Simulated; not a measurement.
GaP (zinc blende, space group No. 216), r²SCAN (plane waves, PAW), all energies at zero smearing, with the estimated change up to a 700 eV cutoff added, with one set of potentials and settings (totals compare only within such a set). Cell of 2 atoms (1 Ga, 1 P): -4550.493 eV.

```json
[
 {"element": "Ga", "reference phase": "Cmce, 4 atoms in the cell", "E (eV/atom)": "-3790.2722"},
 {"element": "P", "reference phase": "Cmce, 4 atoms in the cell", "E (eV/atom)": "-759.1670"}
]
```

Formation energy per atom, worked out: (-4550.493 − 1×(-3790.2722) − 1×(-759.1670))/2 = -0.527 eV/atom (-51 kJ per mol of atoms), at 0 K, without zero-point energy or fitted corrections.

Measured, for comparison: ΔH_f (eV/atom) -0.53 [room temperature; 298 K; sources disagree; as given in Amanda Wang, Ryan Kingsbury, Matthew McDermott et al., Scientific Reports (2021), doi:10.1038/s41598-021-94550-5] against -0.53. The calculation is for a static lattice.

Space group F-43m (zinc blende). The r²SCAN relaxation kept the symmetry of its start; phonons on a q-mesh show no instability. The references are the lowest solids computed at this level, not always the standard phases. Spin–orbit coupling is left out wherever it is not named.

Potentials: the earlier of the program's two PAW sets. The files were generated under PBE; for other functionals the program regenerates the frozen cores, and for LDA and PBEsol the local potential too.
